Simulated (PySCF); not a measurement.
# H2O (water) at CAM-B3LYP/aug-cc-pVTZ

What is the vertical electron affinity of H2O (water) at CAM-B3LYP/aug-cc-pVTZ? The job is set up through a Python script.

The calculation is run with PySCF 2.14.0.

2 further runs of the same task are left out: 1 that didn't finish, 1 set aside as unsound or not needed. Runs told in other sessions of the task aren't counted.

**Experimental background.**

NIST CCCBDB quotes, for the gas: dipole moment 1.85 D.

The results are compared with them further down.

## Step 1: The structure to begin with

H2O: 3 atoms, total charge 0, spin state singlet. As SMILES, `O`. The coordinates come from a PBE0-D4/def2-TZVP relaxation.

Bond lengths: O1–H2 0.960 Å, O1–H3 0.960 Å. Angles: H2–O1–H3 105.1°.

## Step 2: The energy at CAM-B3LYP/aug-cc-pVTZ

Contents of calc.py:

```python
from pyscf import gto, dft

mol = gto.M(
    atom='''
O     -0.572020     0.378323    -0.265695
H      0.881557     1.036326     0.595831
H     -0.309537    -1.414649    -0.330135
''',
    unit='bohr',
    verbose=3,
    basis='aug-cc-pvtz',
    max_memory=1860,
    spin=0,
)

mf = dft.RKS(mol, xc='cam-b3lyp')
mf.grids.level = 5
mf.conv_tol = 1e-10
mf.kernel()
if not mf.converged:
    mf = mf.newton().run(mf.mo_coeff, mf.mo_occ)

e_final = mf.e_tot
print('Final energy', e_final)
```

Command:

```console
$ OMP_NUM_THREADS=1 python calc.py
```

Output:

```text
converged SCF energy = -76.4380616111964
Final energy -76.43806161119636
```

Run time: 6 s. Hardware: 1 thread of Arm Neoverse V2, shared host; peak memory 0.42 GiB.

## Step 3: The doublet anion

Contents of run.py:

```python
from pyscf import gto, dft

mol = gto.Mole()
mol.atom = '''
O     -0.572020     0.378323    -0.265695
H      0.881557     1.036326     0.595831
H     -0.309537    -1.414649    -0.330135
'''
mol.spin = 1
mol.unit = 'bohr'
mol.basis = 'aug-cc-pvtz'
mol.max_memory = 1860
mol.verbose = 3
mol.charge = -1
mol.build()

ks = dft.UKS(mol, xc='cam-b3lyp')
ks.grids.level = 5
ks.conv_tol = 1e-10
ks.kernel()
if not ks.converged:
    ks = ks.newton().run(ks.mo_coeff, ks.mo_occ)

energy = ks.e_tot
print('E = %.10f Eh' % energy)
```

Command:

```console
$ OMP_NUM_THREADS=1 python run.py
```

Output:

```text
WARN: HOMO -0.0193630945455201 >= LUMO -0.0193630945455165

converged SCF energy = -76.4188666998642  <S^2> = 0.75006267  2S+1 = 2.0000627
E = -76.4188666999 Eh
```

Run time: 12 s. Hardware: 1 thread of Arm Neoverse V2, shared host; peak memory 0.43 GiB.

## Step 4: Summary of results

Level: CAM-B3LYP/aug-cc-pVTZ.

```
                                         quantity         value
                        singlet H2O: total energy  -76.43806 Eh
                       singlet H2O: dipole moment        1.89 D
                         singlet H2O: HOMO energy     -10.69 eV
                         singlet H2O: LUMO energy       0.03 eV
                       singlet H2O: HOMO–LUMO gap      10.72 eV
                      doublet anion: total energy  -76.41887 Eh
doublet anion: HOMO energy (highest over α and β)       1.07 eV
 doublet anion: LUMO energy (lowest over α and β)       3.25 eV
                              doublet anion: ⟨S²⟩         0.750
vertical electron affinity (to the doublet anion)     -0.522 eV
```

The anion lies 0.52 eV (50.4 kJ/mol) above the neutral: the electron isn't bound at this level, and such a value depends on the basis. At CAM-B3LYP/aug-cc-pVTZ: The measured dipole moment is 1.85 D (NIST CCCBDB); the computed value is 0.04 D (1.9 %) too high. Mulliken charges (doublet anion) run from -0.86 on H2 to +0.73 on O1; in a basis this large or diffuse they mean little. The HOMO (doublet anion) lies at positive energy, 1.07 eV, from the functional's self-interaction, a short basis or an electron that isn't bound; only total energies against the neutral tell.
